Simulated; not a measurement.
CdO:
```yaml
crystal:
  lattice:
    - [0.00000, 2.34511, 2.34511]
    - [2.34511, 0.00000, 2.34511]
    - [2.34511, 2.34511, 0.00000]
  atoms:
    - { symbol: O, position: [0.00000, 0.00000, 0.00000] }
    - { symbol: Cd, position: [0.50000, 0.50000, 0.50000] }
```

Relaxed with PBEsol. Special points in fractions of this cell's reciprocal vectors: Γ (0.000, 0.000, 0.000); X (0.500, 0.000, 0.500); U (0.625, 0.250, 0.625); K (0.375, 0.375, 0.750); L (0.500, 0.500, 0.500); W (0.500, 0.250, 0.750).

List the band energies nearest the Fermi level at these points for plane-wave PAW PBEsol.

In eV from the Fermi level; about four levels below and three above (degenerate sets whole), none deeper than 8.9 eV; … stands for higher levels left out; points with the same levels are listed once.

```tsv
k	below	above
Γ	-1.46 -1.46 -1.46 -0.55	…
X	-5.68 -4.49 -2.44 -2.44	3.77 …
U	-5.98 -3.51 -2.98 -1.34	5.33 …
L	-6.14 -6.14 -3.88 -0.04 -0.04	4.24 …
W	-5.79 -3.11 -3.11 -1.96	5.92 …
```

Space group Fm-3m (rock salt). The cell was relaxed with PBEsol under the symmetry of its start. The volume moved by 19 % from the start of the relaxation. The measured gap is 0.84 eV (lower of two indirect gaps; 0 K or low temperature; 100 K; as given in E. Menéndez-Proupin, G. Gutiérrez, E. Palmero et al., Physical Review B (2004), arXiv:cond-mat/0405700), which this level misses. Scalar-relativistic: spin–orbit coupling is off unless named, which matters more the heavier the elements.

Potentials: the later of the program's two PAW sets.
